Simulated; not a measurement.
# PH₃+ (doublet): wB97M-V, B2PLYP, RPA-PBE over a scan of the scale of all distances, 6-31G, part 2 of 3

Gaussian basis; 6-31G, all electrons in the functionals, frozen cores in the correlation of double hybrids and RPA. The steps go on from the part before.

## Step 8: wB97M-V, 1.989

in.yaml

```yaml
crystal:
  periodic: [false, false, false]
  atoms:
    - {symbol: P, position_ang: [0.000158, -0.000089, -0.065520]}
    - {symbol: H, position_ang: [2.693210, 0.028852, 0.677603]}
    - {symbol: H, position_ang: [-1.373224, 2.320735, 0.664680]}
    - {symbol: H, position_ang: [-1.324844, -2.346854, 0.671133]}
basis:
  gaussian: {orbitals: 6-31G}
total_charge: 1
magnetization: {spin_polarized: true, initial_magnetization: 1}
hamiltonian: {xc: {name: wB97M-V}}
output: {forces: true, orbitals: {seedname: orbitals}}
```

Launch:

```
dft run in.yaml --threads 1 --pin off --events-out ev --progress --plain --max-ram 2393MiB
```

The program printed:

```text
Functional definition: wB97M-V
  name "wB97M-V"
  cite "Mardirossian & Head-Gordon, J. Chem. Phys. 144, 214110 (2016) doi:10.1063/1.4952647"
  cite "Becke, J. Chem. Phys. 107, 8554 (1997) doi:10.1063/1.475007"
  cite "Vydrov & Van Voorhis, J. Chem. Phys. 133, 244103 (2010) doi:10.1063/1.3521275"
  # Of w^i u^j: cxij and so on, Table III.
  parameter omega = 0.3/bohr
  parameter cx = 0.15
  parameter cx01 = 1.007
  parameter cx10 = 0.259
  parameter css00 = 0.443
  parameter css04 = -1.437
  parameter css10 = -4.535
  parameter css20 = -3.390
  parameter css43 = 4.278
  parameter cos00 = 1.000
  parameter cos10 = 1.358
  parameter cos20 = 2.924
  parameter cos21 = -8.812
  parameter cos60 = -1.390
  parameter cos61 = 9.142
  parameter b = 6.0
  parameter c = 0.01
  gx(w, u) = 1 - cx + cx01*u + cx10*w
  gss(w, u) = css00 + css04*u^4 + css10*w + css20*w^2 + css43*w^4*u^3
  gos(w, u) = cos00 + cos10*w + (cos20 + cos21*u)*w^2 + (cos60 + cos61*u)*w^6
  exchange = spin_sum(e_x_unif_sr(omega)*gx(b97_w, b97_u_x)) + cx*exact_x_sr(omega) + exact_x_lr(omega)
  correlation = spin_sum(e_c_pw_mod_same_spin*gss(b97_w, b97_u_same))
      + integral(e_c_pw_mod_opposite_spin*gos(b97_w_opposite, b97_u_opposite)) + vv10(b, c)
236 factors; integrals over basis functions are off by at most 2.1e-4 eV
94 factors; integrals over basis functions are off by at most 2.2e-5 eV
mean field evaluation 1: about -9307.0305 eV, gradient 2.3e1 eV
mean field evaluation 2: about -9299.3302 eV, gradient 3.4e1 eV
mean field evaluation 4: about -9314.0385 eV, gradient 1.4e0 eV
mean field evaluation 8: about -9313.9247 eV, gradient 9.8e-2 eV
mean field evaluation 16: about -9315.8816 eV, gradient 1.4e-5 eV
mean field evaluation 32: about -9315.9973 eV, gradient 1.1e-1 eV
mean field evaluation 64: about -9315.9982 eV, gradient 1.5e-2 eV
mean field evaluation 96: about -9314.3288 eV, gradient 5.1e0 eV
mean field evaluation 128: about -9315.8806 eV, gradient 1.4e-1 eV
mean field evaluation 160: about -9315.6585 eV, gradient 1.4e0 eV
mean field evaluation 192: about -9315.5929 eV, gradient 3.0e-5 eV
mean field -9315.99831942 eV, -342.3566236284 hartree, gradient 8.7e-6 eV, S^2 2.375670; 13 other end points of the search recorded, 0 dependent functions left out
the calculation of the forces begins
reference -9315.99834968 eV, -342.3566247402 hartree; 9, 8 occupied and 10, 11 virtual orbitals, 236 factors
WARN: the results are in doubt because the forces break the atoms' symmetry
Total energy: -9315.99834968 eV, -342.3566247402 hartree
Atom 0 at     0.000158    -0.000089    -0.065520 Å, force     0.007223     0.015798     0.492679 eV/Å
Atom 1 at     2.693210     0.028852     0.677603 Å, force    -0.602247     0.011871    -0.167259 eV/Å
Atom 2 at    -1.373224     2.320735     0.664680 Å, force     0.322883    -0.509553    -0.164350 eV/Å
Atom 3 at    -1.324844    -2.346854     0.671133 Å, force     0.272141     0.481884    -0.161071 eV/Å
Dipole moment:    -0.095350    -0.168242     0.163245 e Å
In doubt: the forces break the atoms' symmetry
```

It took 24 s on 1 thread of Arm Neoverse V1, shared host.

From the report: ⟨S²⟩ of the determinant 2.376 (pure doublet: 0.75). The determinant is far from a pure spin state, so its energy mixes those of several spin states (harmless only where they are near-degenerate, as at dissociation). Mind the lines of doubt at the end of the log.

From 1.000: +9.042 eV.

## Step 9: wB97M-V, 2.396

in.yaml

```yaml
crystal:
  periodic: [false, false, false]
  atoms:
    - {symbol: P, position_ang: [0.000190, -0.000107, -0.078927]}
    - {symbol: H, position_ang: [3.244309, 0.034756, 0.816257]}
    - {symbol: H, position_ang: [-1.654220, 2.795617, 0.800690]}
    - {symbol: H, position_ang: [-1.595940, -2.827080, 0.808464]}
basis:
  gaussian: {orbitals: 6-31G}
total_charge: 1
magnetization: {spin_polarized: true, initial_magnetization: 1}
hamiltonian: {xc: {name: wB97M-V}}
output: {orbitals: {seedname: orbitals}}
```

Same command.

The program printed:

```text
Functional definition: wB97M-V
  name "wB97M-V"
  cite "Mardirossian & Head-Gordon, J. Chem. Phys. 144, 214110 (2016) doi:10.1063/1.4952647"
  cite "Becke, J. Chem. Phys. 107, 8554 (1997) doi:10.1063/1.475007"
  cite "Vydrov & Van Voorhis, J. Chem. Phys. 133, 244103 (2010) doi:10.1063/1.3521275"
  # Of w^i u^j: cxij and so on, Table III.
  parameter omega = 0.3/bohr
  parameter cx = 0.15
  parameter cx01 = 1.007
  parameter cx10 = 0.259
  parameter css00 = 0.443
  parameter css04 = -1.437
  parameter css10 = -4.535
  parameter css20 = -3.390
  parameter css43 = 4.278
  parameter cos00 = 1.000
  parameter cos10 = 1.358
  parameter cos20 = 2.924
  parameter cos21 = -8.812
  parameter cos60 = -1.390
  parameter cos61 = 9.142
  parameter b = 6.0
  parameter c = 0.01
  gx(w, u) = 1 - cx + cx01*u + cx10*w
  gss(w, u) = css00 + css04*u^4 + css10*w + css20*w^2 + css43*w^4*u^3
  gos(w, u) = cos00 + cos10*w + (cos20 + cos21*u)*w^2 + (cos60 + cos61*u)*w^6
  exchange = spin_sum(e_x_unif_sr(omega)*gx(b97_w, b97_u_x)) + cx*exact_x_sr(omega) + exact_x_lr(omega)
  correlation = spin_sum(e_c_pw_mod_same_spin*gss(b97_w, b97_u_same))
      + integral(e_c_pw_mod_opposite_spin*gos(b97_w_opposite, b97_u_opposite)) + vv10(b, c)
239 factors; integrals over basis functions are off by at most 2.1e-4 eV
94 factors; integrals over basis functions are off by at most 1.9e-5 eV
mean field evaluation 1: about -9294.4465 eV, gradient 2.9e1 eV
mean field evaluation 2: about -9252.2237 eV, gradient 4.9e1 eV
mean field evaluation 4: about -9311.0602 eV, gradient 9.7e-1 eV
mean field evaluation 8: about -9311.0734 eV, gradient 1.2e0 eV
mean field evaluation 16: about -9311.0772 eV, gradient 3.3e-2 eV
mean field evaluation 32: about -9315.3064 eV, gradient 7.8e-1 eV
mean field evaluation 64: about -9315.3205 eV, gradient 4.8e-3 eV
mean field evaluation 96: about -9315.3205 eV, gradient 2.4e-4 eV
mean field evaluation 128: about -9315.2410 eV, gradient 1.3e-2 eV
mean field evaluation 160: about -9314.6003 eV, gradient 5.2e-2 eV
mean field evaluation 192: about -9314.5814 eV, gradient 7.9e-1 eV
mean field evaluation 224: about -9314.7704 eV, gradient 7.5e-2 eV
mean field evaluation 256: about -9315.1518 eV, gradient 1.0e0 eV
mean field evaluation 288: about -9314.8065 eV, gradient 1.5e-1 eV
mean field -9315.32049217 eV, -342.3317139362 hartree, gradient 6.5e-6 eV, S^2 2.644178; 16 other end points of the search recorded, 0 dependent functions left out
reference -9315.32052630 eV, -342.3317151906 hartree; 9, 8 occupied and 10, 11 virtual orbitals, 239 factors
Total energy: -9315.32052630 eV, -342.3317151906 hartree
```

It took 49 s on 1 thread of Arm Neoverse V1, shared host.

From the report: ⟨S²⟩ of the determinant 2.644 (pure doublet: 0.75). The determinant is far from a pure spin state, so its energy mixes those of several spin states (harmless only where they are near-degenerate, as at dissociation).

From 1.000: +9.720 eV.

## Step 10: B2PLYP, 0.886

in.yaml

```yaml
crystal:
  periodic: [false, false, false]
  atoms:
    - {symbol: P, position_ang: [0.000070, -0.000040, -0.029186]}
    - {symbol: H, position_ang: [1.199690, 0.012852, 0.301838]}
    - {symbol: H, position_ang: [-0.611702, 1.033772, 0.296082]}
    - {symbol: H, position_ang: [-0.590152, -1.045406, 0.298956]}
basis:
  gaussian: {orbitals: 6-31G}
total_charge: 1
magnetization: {spin_polarized: true, initial_magnetization: 1}
hamiltonian: {xc: {name: B2PLYP}}
correlation: {electrons: outside_noble_gas}
```

The command is unchanged.

The program printed (excerpt; [...] marks lines left out):

```text
Functional definition: B2PLYP
  name "B2PLYP"
  cite "Grimme, J. Chem. Phys. 124, 034108 (2006) doi:10.1063/1.2148954"
  cite "Becke, Phys. Rev. A 38, 3098 (1988) doi:10.1103/PhysRevA.38.3098"
  cite "Lee, Yang & Parr, Phys. Rev. B 37, 785 (1988) doi:10.1103/PhysRevB.37.785"
[...]
236 factors; integrals over basis functions are off by at most 1.5e-4 eV
[...]
mean field -9319.95625204 eV, -342.5020749693 hartree, gradient 1.1e-6 eV, S^2 0.752444; 0 other end points of the search recorded, 0 dependent functions left out
5 core orbitals not correlated: weight in the atoms' cores, before any rotation towards them, 1.000 or more for the frozen orbitals, at most 0.000 for the correlated occupied ones
reference -9319.95634784 eV, -342.5020784898 hartree; 4, 3 occupied and 10, 11 virtual orbitals, 236 factors
second order -1.53272029 eV of doubles, -0.00000000 eV of singles
Total energy: -9320.37018232 eV, -342.5172866263 hartree
```

It took 0.48 s on 1 thread of Arm Neoverse V1, shared host.

From the report: ⟨S²⟩ of the determinant 0.752 (pure doublet: 0.75).

## Step 11: B2PLYP, 1.000

in.yaml

```yaml
crystal:
  periodic: [false, false, false]
  atoms:
    - {symbol: P, position_ang: [0.000079, -0.000045, -0.032941]}
    - {symbol: H, position_ang: [1.354052, 0.014506, 0.340675]}
    - {symbol: H, position_ang: [-0.690409, 1.166785, 0.334178]}
    - {symbol: H, position_ang: [-0.666085, -1.179917, 0.337423]}
basis:
  gaussian: {orbitals: 6-31G}
total_charge: 1
magnetization: {spin_polarized: true, initial_magnetization: 1}
hamiltonian: {xc: {name: B2PLYP}}
correlation: {electrons: outside_noble_gas}
```

The command is unchanged.

The program printed (excerpt; [...] marks lines left out):

```text
Functional definition: B2PLYP
  name "B2PLYP"
  cite "Grimme, J. Chem. Phys. 124, 034108 (2006) doi:10.1063/1.2148954"
  cite "Becke, Phys. Rev. A 38, 3098 (1988) doi:10.1103/PhysRevA.38.3098"
  cite "Lee, Yang & Parr, Phys. Rev. B 37, 785 (1988) doi:10.1103/PhysRevB.37.785"
[...]
236 factors; integrals over basis functions are off by at most 2.3e-4 eV
[...]
mean field -9321.18417975 eV, -342.5472004803 hartree, gradient 2.5e-6 eV, S^2 0.752884; 0 other end points of the search recorded, 0 dependent functions left out
5 core orbitals not correlated: weight in the atoms' cores, before any rotation towards them, 1.000 or more for the frozen orbitals, at most 0.000 for the correlated occupied ones
reference -9321.18428303 eV, -342.5472042758 hartree; 4, 3 occupied and 10, 11 virtual orbitals, 236 factors
second order -1.75622869 eV of doubles, -0.00000000 eV of singles
Total energy: -9321.65846478 eV, -342.5646301335 hartree
```

It took 0.48 s on 1 thread of Arm Neoverse V1, shared host.

From the report: ⟨S²⟩ of the determinant 0.753 (pure doublet: 0.75).

## Step 12: B2PLYP, 1.125

in.yaml

```yaml
crystal:
  periodic: [false, false, false]
  atoms:
    - {symbol: P, position_ang: [0.000089, -0.000050, -0.037059]}
    - {symbol: H, position_ang: [1.523309, 0.016319, 0.383259]}
    - {symbol: H, position_ang: [-0.776710, 1.312633, 0.375950]}
    - {symbol: H, position_ang: [-0.749346, -1.327406, 0.379600]}
basis:
  gaussian: {orbitals: 6-31G}
total_charge: 1
magnetization: {spin_polarized: true, initial_magnetization: 1}
hamiltonian: {xc: {name: B2PLYP}}
correlation: {electrons: outside_noble_gas}
```

Same command.

The program printed (excerpt; [...] marks lines left out):

```text
Functional definition: B2PLYP
  name "B2PLYP"
  cite "Grimme, J. Chem. Phys. 124, 034108 (2006) doi:10.1063/1.2148954"
  cite "Becke, Phys. Rev. A 38, 3098 (1988) doi:10.1103/PhysRevA.38.3098"
  cite "Lee, Yang & Parr, Phys. Rev. B 37, 785 (1988) doi:10.1103/PhysRevB.37.785"
[...]
236 factors; integrals over basis functions are off by at most 2.7e-4 eV
[...]
mean field -9320.43319092 eV, -342.5196021499 hartree, gradient 9.3e-6 eV, S^2 0.753015; 0 other end points of the search recorded, 0 dependent functions left out
5 core orbitals not correlated: weight in the atoms' cores, before any rotation towards them, 1.000 or more for the frozen orbitals, at most 0.000 for the correlated occupied ones
reference -9320.43329981 eV, -342.5196061515 hartree; 4, 3 occupied and 10, 11 virtual orbitals, 236 factors
second order -2.05792311 eV of doubles, -0.00000000 eV of singles
Total energy: -9320.98893905 eV, -342.5400255170 hartree
```

It took 0.48 s on 1 thread of Arm Neoverse V1, shared host.

From the report: ⟨S²⟩ of the determinant 0.753 (pure doublet: 0.75).

From 1.000: +0.670 eV.

## Step 13: B2PLYP, 1.279

in.yaml

```yaml
crystal:
  periodic: [false, false, false]
  atoms:
    - {symbol: P, position_ang: [0.000102, -0.000057, -0.042132]}
    - {symbol: H, position_ang: [1.731833, 0.018553, 0.435723]}
    - {symbol: H, position_ang: [-0.883033, 1.492318, 0.427413]}
    - {symbol: H, position_ang: [-0.851923, -1.509113, 0.431563]}
basis:
  gaussian: {orbitals: 6-31G}
total_charge: 1
magnetization: {spin_polarized: true, initial_magnetization: 1}
hamiltonian: {xc: {name: B2PLYP}}
correlation: {electrons: outside_noble_gas}
```

Same command.

The program printed (excerpt; [...] marks lines left out):

```text
Functional definition: B2PLYP
  name "B2PLYP"
  cite "Grimme, J. Chem. Phys. 124, 034108 (2006) doi:10.1063/1.2148954"
  cite "Becke, Phys. Rev. A 38, 3098 (1988) doi:10.1103/PhysRevA.38.3098"
  cite "Lee, Yang & Parr, Phys. Rev. B 37, 785 (1988) doi:10.1103/PhysRevB.37.785"
[...]
236 factors; integrals over basis functions are off by at most 2.9e-4 eV
[...]
mean field -9318.40312156 eV, -342.4449984770 hartree, gradient 2.3e-6 eV, S^2 0.751868; 0 other end points of the search recorded, 0 dependent functions left out
5 core orbitals not correlated: weight in the atoms' cores, before any rotation towards them, 1.000 or more for the frozen orbitals, at most 0.000 for the correlated occupied ones
reference -9318.40323456 eV, -342.4450026296 hartree; 4, 3 occupied and 10, 11 virtual orbitals, 236 factors
second order -2.51018962 eV of doubles, -0.00000000 eV of singles
Total energy: -9319.08098576 eV, -342.4699095268 hartree
```

It took 0.54 s on 1 thread of Arm Neoverse V1, shared host.

From the report: ⟨S²⟩ of the determinant 0.752 (pure doublet: 0.75).

From 1.000: +2.577 eV.

## Step 14: B2PLYP, 1.523

in.yaml

```yaml
crystal:
  periodic: [false, false, false]
  atoms:
    - {symbol: P, position_ang: [0.000121, -0.000068, -0.050169]}
    - {symbol: H, position_ang: [2.062221, 0.022093, 0.518848]}
    - {symbol: H, position_ang: [-1.051493, 1.777014, 0.508953]}
    - {symbol: H, position_ang: [-1.014448, -1.797013, 0.513894]}
basis:
  gaussian: {orbitals: 6-31G}
total_charge: 1
magnetization: {spin_polarized: true, initial_magnetization: 1}
hamiltonian: {xc: {name: B2PLYP}}
correlation: {electrons: outside_noble_gas}
```

Launched as before.

The program printed (excerpt; [...] marks lines left out):

```text
Functional definition: B2PLYP
  name "B2PLYP"
  cite "Grimme, J. Chem. Phys. 124, 034108 (2006) doi:10.1063/1.2148954"
  cite "Becke, Phys. Rev. A 38, 3098 (1988) doi:10.1103/PhysRevA.38.3098"
  cite "Lee, Yang & Parr, Phys. Rev. B 37, 785 (1988) doi:10.1103/PhysRevB.37.785"
[...]
236 factors; integrals over basis functions are off by at most 2.0e-4 eV
[...]
mean field -9315.01137024 eV, -342.3203539147 hartree, gradient 2.6e-6 eV, S^2 1.244744; 13 other end points of the search recorded, 0 dependent functions left out
5 core orbitals not correlated: weight in the atoms' cores, before any rotation towards them, 1.000 or more for the frozen orbitals, at most 0.000 for the correlated occupied ones
reference -9315.01149327 eV, -342.3203584361 hartree; 4, 3 occupied and 10, 11 virtual orbitals, 236 factors
second order -2.33211389 eV of doubles, -0.00000000 eV of singles
Total energy: -9315.64116402 eV, -342.3434984094 hartree
```

Run time: 2.6 s. Hardware: 1 thread of Arm Neoverse V1, shared host.

From the report: ⟨S²⟩ of the determinant 1.245 (pure doublet: 0.75).

From 1.000: +6.017 eV.

## Step 15: B2PLYP, 1.782

in.yaml

```yaml
crystal:
  periodic: [false, false, false]
  atoms:
    - {symbol: P, position_ang: [0.000142, -0.000080, -0.058701]}
    - {symbol: H, position_ang: [2.412921, 0.025850, 0.607083]}
    - {symbol: H, position_ang: [-1.230309, 2.079211, 0.595505]}
    - {symbol: H, position_ang: [-1.186964, -2.102611, 0.601287]}
basis:
  gaussian: {orbitals: 6-31G}
total_charge: 1
magnetization: {spin_polarized: true, initial_magnetization: 1}
hamiltonian: {xc: {name: B2PLYP}}
correlation: {electrons: outside_noble_gas}
```

Same command.

The program printed (excerpt; [...] marks lines left out):

```text
Functional definition: B2PLYP
  name "B2PLYP"
  cite "Grimme, J. Chem. Phys. 124, 034108 (2006) doi:10.1063/1.2148954"
  cite "Becke, Phys. Rev. A 38, 3098 (1988) doi:10.1103/PhysRevA.38.3098"
  cite "Lee, Yang & Parr, Phys. Rev. B 37, 785 (1988) doi:10.1103/PhysRevB.37.785"
[...]
236 factors; integrals over basis functions are off by at most 1.6e-4 eV
[...]
mean field -9313.39244724 eV, -342.2608595920 hartree, gradient 2.9e-6 eV, S^2 2.219026; 13 other end points of the search recorded, 0 dependent functions left out
5 core orbitals not correlated: weight in the atoms' cores, before any rotation towards them, 1.000 or more for the frozen orbitals, at most 0.000 for the correlated occupied ones
reference -9313.39258922 eV, -342.2608648096 hartree; 4, 3 occupied and 10, 11 virtual orbitals, 236 factors
second order -0.91231896 eV of doubles, -0.00000000 eV of singles
Total energy: -9313.63891534 eV, -342.2699171275 hartree
```

It took 2.7 s on 1 thread of Arm Neoverse V1, shared host.

From the report: ⟨S²⟩ of the determinant 2.219 (pure doublet: 0.75). The determinant is far from a pure spin state, so its energy mixes those of several spin states (harmless only where they are near-degenerate, as at dissociation).

From 1.000: +8.020 eV.

## Step 16: B2PLYP, 1.989

in.yaml

```yaml
crystal:
  periodic: [false, false, false]
  atoms:
    - {symbol: P, position_ang: [0.000158, -0.000089, -0.065520]}
    - {symbol: H, position_ang: [2.693210, 0.028852, 0.677603]}
    - {symbol: H, position_ang: [-1.373224, 2.320735, 0.664680]}
    - {symbol: H, position_ang: [-1.324844, -2.346854, 0.671133]}
basis:
  gaussian: {orbitals: 6-31G}
total_charge: 1
magnetization: {spin_polarized: true, initial_magnetization: 1}
hamiltonian: {xc: {name: B2PLYP}}
correlation: {electrons: outside_noble_gas}
```

Same command.

The program printed (excerpt; [...] marks lines left out):

```text
Functional definition: B2PLYP
  name "B2PLYP"
  cite "Grimme, J. Chem. Phys. 124, 034108 (2006) doi:10.1063/1.2148954"
  cite "Becke, Phys. Rev. A 38, 3098 (1988) doi:10.1103/PhysRevA.38.3098"
  cite "Lee, Yang & Parr, Phys. Rev. B 37, 785 (1988) doi:10.1103/PhysRevB.37.785"
[...]
236 factors; integrals over basis functions are off by at most 2.1e-4 eV
[...]
mean field -9312.83585179 eV, -342.2404050863 hartree, gradient 2.2e-6 eV, S^2 2.489042; 17 other end points of the search recorded, 0 dependent functions left out
5 core orbitals not correlated: weight in the atoms' cores, before any rotation towards them, 1.000 or more for the frozen orbitals, at most 0.000 for the correlated occupied ones
reference -9312.83600665 eV, -342.2404107774 hartree; 4, 3 occupied and 10, 11 virtual orbitals, 236 factors
second order -0.66273136 eV of doubles, -0.00000000 eV of singles
Total energy: -9313.01494412 eV, -342.2469866080 hartree
```

Run time: 5.5 s. Hardware: 1 thread of Arm Neoverse V1, shared host.

From the report: ⟨S²⟩ of the determinant 2.489 (pure doublet: 0.75). The determinant is far from a pure spin state, so its energy mixes those of several spin states (harmless only where they are near-degenerate, as at dissociation).

From 1.000: +8.644 eV.

## Step 17: B2PLYP, 2.396

in.yaml

```yaml
crystal:
  periodic: [false, false, false]
  atoms:
    - {symbol: P, position_ang: [0.000190, -0.000107, -0.078927]}
    - {symbol: H, position_ang: [3.244309, 0.034756, 0.816257]}
    - {symbol: H, position_ang: [-1.654220, 2.795617, 0.800690]}
    - {symbol: H, position_ang: [-1.595940, -2.827080, 0.808464]}
basis:
  gaussian: {orbitals: 6-31G}
total_charge: 1
magnetization: {spin_polarized: true, initial_magnetization: 1}
hamiltonian: {xc: {name: B2PLYP}}
correlation: {electrons: outside_noble_gas}
```

The command is unchanged.

The program printed (excerpt; [...] marks lines left out):

```text
Functional definition: B2PLYP
  name "B2PLYP"
  cite "Grimme, J. Chem. Phys. 124, 034108 (2006) doi:10.1063/1.2148954"
  cite "Becke, Phys. Rev. A 38, 3098 (1988) doi:10.1103/PhysRevA.38.3098"
  cite "Lee, Yang & Parr, Phys. Rev. B 37, 785 (1988) doi:10.1103/PhysRevB.37.785"
[...]
239 factors; integrals over basis functions are off by at most 2.1e-4 eV
[...]
mean field -9312.30098845 eV, -342.2207492213 hartree, gradient 2.8e-6 eV, S^2 2.680017; 8 other end points of the search recorded, 0 dependent functions left out
5 core orbitals not correlated: weight in the atoms' cores, before any rotation towards them, 1.000 or more for the frozen orbitals, at most 0.000 for the correlated occupied ones
reference -9312.30118167 eV, -342.2207563221 hartree; 4, 3 occupied and 10, 11 virtual orbitals, 239 factors
second order -0.53070190 eV of doubles, -0.00000000 eV of singles
Total energy: -9312.44447119 eV, -342.2260221146 hartree
```

It took 7.5 s on 1 thread of Arm Neoverse V1, shared host.

From the report: ⟨S²⟩ of the determinant 2.680 (pure doublet: 0.75). The determinant is far from a pure spin state, so its energy mixes those of several spin states (harmless only where they are near-degenerate, as at dissociation).

From 1.000: +9.214 eV.

[end of part 2 of 3]
